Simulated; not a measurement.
# C₂H₅OS−: one molecule under many settings

How do the results and run time of C₂H₅OS− respond when the settings are drawn wide?

Computed with an electronic-structure code, Gaussian basis. Level: the settings change from run to run.

### Step 1. The relaxed structure

The structure was relaxed beforehand with PBE0-D4 in a triple-zeta def2 set.

SMILES `[CH2-]S(C)=O`, 9 atoms, charge -1, spin multiplicity 1.

Atoms are counted from 1 here; the program's logs count them from 0.

Bond lengths: C1–S2 1.686 Å, C1–H5 1.097 Å, C1–H6 1.091 Å, S2–C3 1.813 Å, S2–O4 1.524 Å, C3–H7 1.090 Å, C3–H8 1.092 Å, C3–H9 1.095 Å. Angles: S2–C1–H5 114.3°, S2–C1–H6 110.5°, H5–C1–H6 113.5°, C1–S2–C3 98.6°, C1–S2–O4 118.3°, C3–S2–O4 100.7°, S2–C3–H7 109.9°, S2–C3–H8 108.4°, S2–C3–H9 107.5°, H7–C3–H8 111.3°, H7–C3–H9 110.2°, H8–C3–H9 109.5°.

Geometry (Å):

```xyz
9

C    -0.7000    1.3081    0.2412
S    -0.4030    0.0586   -0.8514
C     1.0166   -0.6993   -0.0159
O    -1.3717   -1.1177   -0.8862
H    -0.9938    0.9712    1.2426
H    -1.3854    2.0389   -0.1907
H     1.8555   -0.0036   -0.0068
H     1.2724   -1.6223   -0.5412
H     0.7094   -0.9339    1.0083
```

### Step 2. r2SCAN0/aug-pcseg-2

Options: atoms shaken by 0.08 Å, D4 dispersion.

in.yaml reads:

```yaml
crystal:
  periodic: [false, false, false]
  atoms:
    - {symbol: C, position_ang: [-0.674081, 1.303852, 0.179760]}
    - {symbol: S, position_ang: [-0.349520, 0.065317, -0.775774]}
    - {symbol: C, position_ang: [1.117491, -0.826464, -0.104583]}
    - {symbol: O, position_ang: [-1.492428, -1.055602, -0.920414]}
    - {symbol: H, position_ang: [-1.093524, 0.915114, 1.292951]}
    - {symbol: H, position_ang: [-1.242965, 2.217336, -0.008613]}
    - {symbol: H, position_ang: [1.828460, 0.068844, 0.156521]}
    - {symbol: H, position_ang: [1.246440, -1.562726, -0.642320]}
    - {symbol: H, position_ang: [0.882362, -0.989223, 1.036153]}
basis:
  gaussian: {orbitals: aug-pcseg-2}
total_charge: -1
hamiltonian: {xc: {name: r2SCAN0}, dispersion: d4}
```

The run is started by

```bash
> dft run in.yaml --threads 2 --pin off --events-out ev --progress --plain --max-ram 22528MiB --backend cuda --devices 0, --max-vram 18GiB
```

Log:

```text
Functional definition: r2SCAN0
  name "r2SCAN0"
  cite "Bursch, Neugebauer, Ehlert & Grimme, J. Chem. Phys. 156, 134105 (2022) doi:10.1063/5.0086040"
  cite "Furness, Kaplan, Ning, Perdew & Sun, J. Phys. Chem. Lett. 11, 8208 (2020) doi:10.1021/acs.jpclett.0c02405"
  cite "Furness, Kaplan, Ning, Perdew & Sun, J. Phys. Chem. Lett. 11, 9248 (2020) doi:10.1021/acs.jpclett.0c03077"
  parent r2scan
  parameter a = 0.25
  parameter k0 = 0.174
  parameter k1 = 0.065
  parameter a1 = 4.9479
  exchange = (1 - a)*r2scan_x(k0 = k0, k1 = k1, a1 = a1) + a*exact_x
  correlation = r2scan_c
1241 factors; their error is unknown
mean field evaluation 1: about -15026.7964 eV, gradient 5.5e1 eV
mean field evaluation 2: about -15022.5929 eV, gradient 7.0e1 eV
mean field evaluation 4: about -15033.1123 eV, gradient 4.8e0 eV
mean field evaluation 8: about -15033.1987 eV, gradient 4.0e-1 eV
mean field evaluation 16: about -15033.1989 eV, gradient 1.4e-5 eV
mean field -15033.19887685 eV, -552.4598688561 hartree, gradient 1.4e-5 eV, S^2 0.000000; 0 other end points of the search recorded, 0 dependent functions left out
reference -15033.19890223 eV, -552.4598697887 hartree; 21, 21 occupied and 282, 282 virtual orbitals, 1241 factors
Total energy: -15033.25587508 eV, -552.4619635024 hartree
```

Run time: 2.9 s. Hardware: 1 × H100 (card shared with other runs) with 2 threads of AMD EPYC 7R13, shared host; peak host memory 0.88 GiB.

### Step 3. wB97/ANO-RCC-VTZP

Options: density fitting with def2-universal-jkfit.

in.yaml reads:

```yaml
crystal:
  periodic: [false, false, false]
  atoms:
    - {symbol: C, position_ang: [-0.699996, 1.308115, 0.241205]}
    - {symbol: S, position_ang: [-0.402957, 0.058642, -0.851354]}
    - {symbol: C, position_ang: [1.016579, -0.699263, -0.015906]}
    - {symbol: O, position_ang: [-1.371725, -1.117738, -0.886153]}
    - {symbol: H, position_ang: [-0.993844, 0.971163, 1.242632]}
    - {symbol: H, position_ang: [-1.385405, 2.038897, -0.190722]}
    - {symbol: H, position_ang: [1.855527, -0.003644, -0.006835]}
    - {symbol: H, position_ang: [1.272440, -1.622288, -0.541188]}
    - {symbol: H, position_ang: [0.709381, -0.933884, 1.008320]}
basis:
  gaussian: {orbitals: ANO-RCC-VTZP, fitting: {mean_field: def2-universal-jkfit}}
total_charge: -1
hamiltonian: {xc: {name: wB97}}
output: {forces: true}
```

The run is started by

```bash
> dft run in.yaml --threads 2 --pin off --events-out ev --progress --plain --max-ram 22528MiB --backend cpu
```

Log:

```text
Functional definition: wB97
  name "wB97"
  cite "Chai & Head-Gordon, J. Chem. Phys. 128, 084106 (2008) doi:10.1063/1.2834918"
  cite "Becke, J. Chem. Phys. 107, 8554 (1997) doi:10.1063/1.475007"
  parameter omega = 0.4/bohr
  parameter cx1 = 1.13116
  parameter cx2 = -2.74915
  parameter cx3 = 12.0900
  parameter cx4 = -5.71642
  parameter css1 = -2.55352
  parameter css2 = 11.8926
  parameter css3 = -26.9452
  parameter css4 = 17.0927
  parameter cos1 = 3.99051
  parameter cos2 = -17.0066
  parameter cos3 = 1.07292
  parameter cos4 = 8.88211
  # The coefficients of nought are those of the uniform gas.
  exchange = spin_sum(e_x_unif_sr(omega)*poly(b97_u_x, 1, cx1, cx2, cx3, cx4)) + exact_x_lr(omega)
  correlation = spin_sum(e_c_pw_same_spin*poly(b97_u_same, 1, css1, css2, css3, css4))
      + integral(e_c_pw_opposite_spin*poly(b97_u_opposite, 1, cos1, cos2, cos3, cos4))
445 factors; integrals over basis functions are off by at most 5.1e-1 eV
445 factors; integrals over basis functions are off by at most 1.2e-3 eV
mean field evaluation 1: about -15066.1298 eV, gradient 4.4e1 eV
mean field evaluation 2: about -15066.9215 eV, gradient 4.4e1 eV
mean field evaluation 4: about -15070.3089 eV, gradient 2.5e0 eV
mean field evaluation 8: about -15070.3295 eV, gradient 7.1e-2 eV
mean field evaluation 16: about -15070.3296 eV, gradient 7.6e-5 eV
mean field -15070.32956795 eV, -553.8243965857 hartree, gradient 7.6e-5 eV, S^2 0.000000; 0 other end points of the search recorded, 0 dependent functions left out
the calculation of the forces begins
reference -15070.32954815 eV, -553.8243958583 hartree; 21, 21 occupied and 173, 173 virtual orbitals, 445 factors
Total energy: -15070.32954815 eV, -553.8243958583 hartree
Relativity: scalar
Atom 0 at    -0.699996     1.308115     0.241205 Å, force     0.020240     0.012404    -0.019924 eV/Å
Atom 1 at    -0.402957     0.058642    -0.851354 Å, force     0.373014     0.229943     0.114183 eV/Å
Atom 2 at     1.016579    -0.699263    -0.015906 Å, force    -0.139995     0.020407    -0.095114 eV/Å
Atom 3 at    -1.371725    -1.117738    -0.886153 Å, force    -0.201164    -0.231628     0.046367 eV/Å
Atom 4 at    -0.993844     0.971163     1.242632 Å, force    -0.013111    -0.042296    -0.028935 eV/Å
Atom 5 at    -1.385405     2.038897    -0.190722 Å, force    -0.017022    -0.016858    -0.003620 eV/Å
Atom 6 at     1.855527    -0.003644    -0.006835 Å, force    -0.010410     0.005624     0.004864 eV/Å
Atom 7 at     1.272440    -1.622288    -0.541188 Å, force     0.000262     0.009674     0.008833 eV/Å
Atom 8 at     0.709381    -0.933884     1.008320 Å, force    -0.011813     0.012730    -0.026655 eV/Å
Dipole moment:     0.582340    -0.167200     0.037004 e Å
```

It took 8 s on 2 threads of AMD EPYC 7R13, shared host; peak memory 0.48 GiB.

Largest force 0.453 eV/Å.

### Step 4. revPBE/STO-3G

Set apart from the defaults: density fitting with cc-pVTZ-jkfit, a point charge of 0.50 e beside it, D4 dispersion, the search for lower states set to full.

Changes to in.yaml since step 3:

```diff
@@ -13,5 +13,5 @@
 basis:
-  gaussian: {orbitals: ANO-RCC-VTZP, fitting: {mean_field: def2-universal-jkfit}}
+  gaussian: {orbitals: STO-3G, fitting: {mean_field: cc-pVTZ-jkfit}, point_charges: [{charge: 0.50, position_ang: [5.364, 0.765, -0.701]}]}
 total_charge: -1
-hamiltonian: {xc: {name: wB97}}
-output: {forces: true}
+hamiltonian: {xc: {name: revPBE}, dispersion: d4}
+scf: {lower_state_search: full}
```

Same command.

Log:

```text
Functional definition: revPBE
  name "revPBE"
  cite "Zhang & Yang, Phys. Rev. Lett. 80, 890 (1998) doi:10.1103/PhysRevLett.80.890"
  cite "Perdew, Burke & Ernzerhof, Phys. Rev. Lett. 77, 3865 (1996) doi:10.1103/PhysRevLett.77.3865"
  parameter kappa = 1.245
  parameter beta = 0.06672455060314922
  exchange = pbe_x(kappa = kappa, mu = beta*pi^2/3)
  correlation = pbe_c(beta = beta)
508 factors; integrals over basis functions are off by at most 8.1e-4 eV
mean field evaluation 1: about -14845.9102 eV, gradient 4.0e1 eV
mean field evaluation 2: about -14845.9119 eV, gradient 4.0e1 eV
mean field evaluation 4: about -14841.5592 eV, gradient 5.5e1 eV
mean field evaluation 8: about -14852.0045 eV, gradient 2.1e-1 eV
mean field evaluation 16: about -14826.3720 eV, gradient 4.7e1 eV
mean field -14852.00473895 eV, -545.8011071061 hartree, gradient 5.1e-5 eV, S^2 0.000000; 1 other end points of the search recorded, 0 dependent functions left out
reference -14852.00476145 eV, -545.8011079330 hartree; 21, 21 occupied and 8, 8 virtual orbitals, 508 factors
Total energy: -14852.70427547 eV, -545.8268145991 hartree
```

Wall time 0.51 s (2 threads of AMD EPYC 7R13, shared host).

### Step 5. CAM-B3LYP/def2-TZVP

This run has coordinates scaled by 1.05, finite nuclei.

in.yaml reads:

```yaml
crystal:
  periodic: [false, false, false]
  atoms:
    - {symbol: C, position_ang: [-0.734996, 1.373521, 0.253266]}
    - {symbol: S, position_ang: [-0.423105, 0.061574, -0.893922]}
    - {symbol: C, position_ang: [1.067408, -0.734227, -0.016701]}
    - {symbol: O, position_ang: [-1.440311, -1.173625, -0.930461]}
    - {symbol: H, position_ang: [-1.043536, 1.019721, 1.304764]}
    - {symbol: H, position_ang: [-1.454676, 2.140842, -0.200258]}
    - {symbol: H, position_ang: [1.948304, -0.003826, -0.007177]}
    - {symbol: H, position_ang: [1.336062, -1.703402, -0.568247]}
    - {symbol: H, position_ang: [0.744850, -0.980579, 1.058736]}
basis:
  gaussian: {orbitals: def2-TZVP, nuclear_model: gaussian}
total_charge: -1
hamiltonian: {xc: {name: CAM-B3LYP}}
output: {forces: true}
```

The command is unchanged.

Log:

```text
Functional definition: CAM-B3LYP
  name "CAM-B3LYP"
  cite "Yanai, Tew & Handy, Chem. Phys. Lett. 393, 51 (2004) doi:10.1016/j.cplett.2004.06.011"
  cite "Iikura, Tsuneda, Yanai & Hirao, J. Chem. Phys. 115, 3540 (2001) doi:10.1063/1.1383587"
  cite "Becke, Phys. Rev. A 38, 3098 (1988) doi:10.1103/PhysRevA.38.3098"
  cite "Lee, Yang & Parr, Phys. Rev. B 37, 785 (1988) doi:10.1103/PhysRevB.37.785"
  cite "Vosko, Wilk & Nusair, Can. J. Phys. 58, 1200 (1980) doi:10.1139/p80-159"
  parameter alpha = 0.19
  parameter beta = 0.46
  parameter omega = 0.33/bohr
  parameter ac = 0.81
  # Exact exchange under (alpha + beta erf(omega r))/r, Becke's under what is left of 1/r.
  exchange = (1 - alpha - beta)*b88_x + beta*b88_x_sr(omega) + alpha*exact_x + beta*exact_x_lr(omega)
  correlation = (1 - ac)*vwn5_c + ac*lyp_c
1002 factors; their error is unknown
258 factors; integrals over basis functions are off by at most 1.7e-5 eV
mean field evaluation 1: about -15030.9072 eV, gradient 5.2e1 eV
mean field evaluation 2: about -15027.3618 eV, gradient 7.0e1 eV
mean field evaluation 4: about -15036.6153 eV, gradient 4.5e0 eV
mean field evaluation 8: about -15036.6571 eV, gradient 7.6e-2 eV
mean field evaluation 16: about -15036.6652 eV, gradient 1.1e-4 eV
mean field -15036.66517225 eV, -552.5872528625 hartree, gradient 1.0e-5 eV, S^2 0.000000; 0 other end points of the search recorded, 0 dependent functions left out
the calculation of the forces begins
reference -15036.66529814 eV, -552.5872574889 hartree; 21, 21 occupied and 139, 139 virtual orbitals, 1002 factors
Total energy: -15036.66529814 eV, -552.5872574889 hartree
Atom 0 at    -0.734996     1.373521     0.253266 Å, force    -0.623341    -0.635822    -0.169139 eV/Å
Atom 1 at    -0.423105     0.061574    -0.893922 Å, force    -1.222207    -1.215732     1.624786 eV/Å
Atom 2 at     1.067408    -0.734227    -0.016701 Å, force     0.066883    -0.110472     0.300148 eV/Å
Atom 3 at    -1.440311    -1.173625    -0.930461 Å, force     1.836572     2.059036     0.120868 eV/Å
Atom 4 at    -1.043536     1.019721     1.304764 Å, force     0.304634     0.401840    -1.589087 eV/Å
Atom 5 at    -1.454676     2.140842    -0.200258 Å, force     0.913430    -1.250371     0.571639 eV/Å
Atom 6 at     1.948304    -0.003826    -0.007177 Å, force    -1.291021    -1.044833    -0.024858 eV/Å
Atom 7 at     1.336062    -1.703402    -0.568247 Å, force    -0.445981     1.425325     0.761309 eV/Å
Atom 8 at     0.744850    -0.980579     1.058736 Å, force     0.461031     0.371029    -1.595665 eV/Å
Dipole moment:     0.591423    -0.182505    -0.024768 e Å
```

It took 2.4 s on 2 threads of AMD EPYC 7R13, shared host; peak memory 0.41 GiB.

Largest force 2.762 eV/Å.

### Step 6. B2GP-PLYP/6-31++G**

in.yaml reads:

```yaml
crystal:
  periodic: [false, false, false]
  atoms:
    - {symbol: C, position_ang: [-0.699996, 1.308115, 0.241205]}
    - {symbol: S, position_ang: [-0.402957, 0.058642, -0.851354]}
    - {symbol: C, position_ang: [1.016579, -0.699263, -0.015906]}
    - {symbol: O, position_ang: [-1.371725, -1.117738, -0.886153]}
    - {symbol: H, position_ang: [-0.993844, 0.971163, 1.242632]}
    - {symbol: H, position_ang: [-1.385405, 2.038897, -0.190722]}
    - {symbol: H, position_ang: [1.855527, -0.003644, -0.006835]}
    - {symbol: H, position_ang: [1.272440, -1.622288, -0.541188]}
    - {symbol: H, position_ang: [0.709381, -0.933884, 1.008320]}
basis:
  gaussian: {orbitals: "6-31++G**"}
total_charge: -1
hamiltonian: {xc: {name: B2GP-PLYP}}
```

Launched as before.

Log:

```text
Functional definition: B2GP-PLYP
  name "B2GP-PLYP"
  cite "Karton, Tarnopolsky, Lamère, Schatz & Martin, J. Phys. Chem. A 112, 12868 (2008) doi:10.1021/jp801805p"
  cite "Becke, Phys. Rev. A 38, 3098 (1988) doi:10.1103/PhysRevA.38.3098"
  cite "Lee, Yang & Parr, Phys. Rev. B 37, 785 (1988) doi:10.1103/PhysRevB.37.785"
  parameter a = 0.65
  parameter c = 0.36
  exchange = (1 - a)*b88_x + a*exact_x
  correlation = (1 - c)*lyp_c + c*(mp2_os + mp2_ss)
990 factors; integrals over basis functions are off by at most 1.1e-3 eV
mean field evaluation 1: about -15013.7737 eV, gradient 4.5e1 eV
mean field evaluation 2: about -15013.8431 eV, gradient 4.5e1 eV
mean field evaluation 4: about -15018.2517 eV, gradient 4.2e0 eV
mean field evaluation 8: about -15018.2967 eV, gradient 6.1e-1 eV
mean field evaluation 16: about -15018.2978 eV, gradient 3.9e-4 eV
mean field -15018.29782382 eV, -551.9122652576 hartree, gradient 3.9e-6 eV, S^2 0.000000; 0 other end points of the search recorded, 0 dependent functions left out
8 core orbitals not correlated: weight in the atoms' cores, before any rotation towards them, 1.000 or more for the frozen orbitals, at most 0.000 for the correlated occupied ones
reference -15018.29795719 eV, -551.9122701588 hartree; 13, 13 occupied and 89, 89 virtual orbitals, 990 factors
second order -20.22405283 eV of doubles, -0.00000000 eV of singles
Total energy: -15025.57861621 eV, -552.1798294427 hartree
```

Run time: 2.2 s. Hardware: 2 threads of AMD EPYC 7R13, shared host; peak memory 0.25 GiB.

### Step 7. SPW92/cc-pVDZ

Set apart from the defaults: finite nuclei.

Changes to in.yaml since step 6:

```diff
@@ -13,4 +13,5 @@
 basis:
-  gaussian: {orbitals: "6-31++G**"}
+  gaussian: {orbitals: cc-pVDZ, nuclear_model: gaussian}
 total_charge: -1
-hamiltonian: {xc: {name: B2GP-PLYP}}
+hamiltonian: {xc: {name: SPW92}}
+output: {forces: true}
```

The command is unchanged.

Log:

```text
Functional definition: SPW92
  name "SPW92"
  cite "Dirac, Proc. Camb. Phil. Soc. 26, 376 (1930) doi:10.1017/S0305004100016108"
  cite "Slater, Phys. Rev. 81, 385 (1951) doi:10.1103/PhysRev.81.385"
  cite "Perdew & Wang, Phys. Rev. B 45, 13244 (1992) doi:10.1103/PhysRevB.45.13244"
  exchange = slater_x
  correlation = pw_c
1036 factors; their error is unknown
mean field evaluation 1: about -14953.2008 eV, gradient 6.6e1 eV
mean field evaluation 2: about -14926.5760 eV, gradient 1.1e2 eV
mean field evaluation 4: about -14962.8178 eV, gradient 1.5e1 eV
mean field evaluation 8: about -14963.2692 eV, gradient 1.2e-1 eV
mean field evaluation 16: about -14963.2301 eV, gradient 3.5e-4 eV
mean field -14963.23008496 eV, -549.8885631808 hartree, gradient 4.4e-5 eV, S^2 0.000000; 0 other end points of the search recorded, 0 dependent functions left out
the calculation of the forces begins
reference -14963.23011034 eV, -549.8885641132 hartree; 21, 21 occupied and 64, 64 virtual orbitals, 1036 factors
Total energy: -14963.23011034 eV, -549.8885641132 hartree
Atom 0 at    -0.699996     1.308115     0.241205 Å, force     0.868619     0.386543     0.094316 eV/Å
Atom 1 at    -0.402957     0.058642    -0.851354 Å, force     0.613211     1.211604    -0.579577 eV/Å
Atom 2 at     1.016579    -0.699263    -0.015906 Å, force    -0.005811     0.216794    -0.082354 eV/Å
Atom 3 at    -1.371725    -1.117738    -0.886153 Å, force    -1.164575    -1.611704    -0.086303 eV/Å
Atom 4 at    -0.993844     0.971163     1.242632 Å, force    -0.274498    -0.302096     0.587267 eV/Å
Atom 5 at    -1.385405     2.038897    -0.190722 Å, force    -0.450224     0.410276    -0.281704 eV/Å
Atom 6 at     1.855527    -0.003644    -0.006835 Å, force     0.566485     0.441462     0.051105 eV/Å
Atom 7 at     1.272440    -1.622288    -0.541188 Å, force     0.111725    -0.589241    -0.322641 eV/Å
Atom 8 at     0.709381    -0.933884     1.008320 Å, force    -0.264932    -0.163638     0.619892 eV/Å
Dipole moment:     0.444346    -0.208770    -0.086717 e Å
```

Wall time 0.6 s (2 threads of AMD EPYC 7R13, shared host).

Largest force 1.990 eV/Å.

### Step 8. HSE06/def2-TZVPP

This run has atoms shaken by 0.08 Å, a point charge of 0.50 e beside it, high accuracy, the search for lower states set to full.

in.yaml reads:

```yaml
crystal:
  periodic: [false, false, false]
  atoms:
    - {symbol: C, position_ang: [-0.755951, 1.288414, 0.250182]}
    - {symbol: S, position_ang: [-0.296936, 0.086070, -0.867051]}
    - {symbol: C, position_ang: [0.975444, -0.845030, -0.084864]}
    - {symbol: O, position_ang: [-1.369224, -1.063895, -0.829271]}
    - {symbol: H, position_ang: [-1.049564, 0.916553, 1.294043]}
    - {symbol: H, position_ang: [-1.465195, 2.161968, -0.218716]}
    - {symbol: H, position_ang: [1.726386, -0.150807, 0.061821]}
    - {symbol: H, position_ang: [1.347237, -1.613916, -0.399190]}
    - {symbol: H, position_ang: [0.609211, -0.962493, 0.899537]}
basis:
  gaussian: {orbitals: def2-TZVPP, point_charges: [{charge: 0.50, position_ang: [4.863, -0.473, -0.027]}]}
total_charge: -1
hamiltonian: {xc: {name: HSE06}}
accuracy: high
scf: {lower_state_search: full}
output: {forces: true}
```

Same command.

Log:

```text
Functional definition: HSE06
  name "HSE06"
  cite "Heyd, Scuseria & Ernzerhof, J. Chem. Phys. 118, 8207 (2003) doi:10.1063/1.1564060"
  cite "Krukau, Vydrov, Izmaylov & Scuseria, J. Chem. Phys. 125, 224106 (2006) doi:10.1063/1.2404663"
  cite "Heyd & Scuseria, J. Chem. Phys. 120, 7274 (2004) doi:10.1063/1.1668634"
  cite "Ernzerhof & Perdew, J. Chem. Phys. 109, 3313 (1998) doi:10.1063/1.476928"
  cite "Perdew, Burke & Ernzerhof, Phys. Rev. Lett. 77, 3865 (1996) doi:10.1103/PhysRevLett.77.3865"
  parent pbe
  parameter a = 0.25
  parameter omega = 0.11/bohr
  # The whole range is PBE's own exchange, as in plane waves. The composition of these papers is wPBEh.
  exchange = pbe_x - a*pbe_x_sr(omega) + a*exact_x_sr(omega)
  correlation = pbe_c
3609 factors; integrals over basis functions are off by at most 8.2e-9 eV
97 factors; integrals over basis functions are off by at most 1.1e-9 eV
mean field evaluation 1: about -15020.8682 eV, gradient 6.3e1 eV
mean field evaluation 2: about -15021.0773 eV, gradient 6.3e1 eV
mean field evaluation 4: about -15028.7608 eV, gradient 1.6e1 eV
mean field evaluation 8: about -15029.3267 eV, gradient 1.0e0 eV
mean field evaluation 16: about -15029.3486 eV, gradient 6.1e-4 eV
mean field -15029.34856891 eV, -552.3183726491 hartree, gradient 8.5e-8 eV, S^2 0.000000; 0 other end points of the search recorded, 0 dependent functions left out
the calculation of the forces begins
reference -15029.34857236 eV, -552.3183727759 hartree; 21, 21 occupied and 184, 184 virtual orbitals, 3609 factors
Total energy: -15029.34857236 eV, -552.3183727759 hartree
Atom 0 at    -0.755951     1.288414     0.250182 Å, force    -0.432820     1.461844    -0.010516 eV/Å
Atom 1 at    -0.296936     0.086070    -0.867051 Å, force    -4.033536    -0.872863    -0.127892 eV/Å
Atom 2 at     0.975444    -0.845030    -0.084864 Å, force    -3.419064     8.475147     4.404963 eV/Å
Atom 3 at    -1.369224    -1.063895    -0.829271 Å, force     1.213357     0.723916    -0.795894 eV/Å
Atom 4 at    -1.049564     0.916553     1.294043 Å, force     0.160123     0.377436    -1.584934 eV/Å
Atom 5 at    -1.465195     2.161968    -0.218716 Å, force     1.977982    -2.416247     1.064385 eV/Å
Atom 6 at     1.726386    -0.150807     0.061821 Å, force     2.220429     1.699433     0.261396 eV/Å
Atom 7 at     1.347237    -1.613916    -0.399190 Å, force     3.190043    -8.852646    -4.440901 eV/Å
Atom 8 at     0.609211    -0.962493     0.899537 Å, force    -0.650749    -0.630857     1.234477 eV/Å
Dipole moment:     0.485485    -0.205067    -0.024365 e Å
```

It took 17 s on 2 threads of AMD EPYC 7R13, shared host; peak memory 1.2 GiB.

Largest force 10.405 eV/Å.

[end of part 1 of 2]
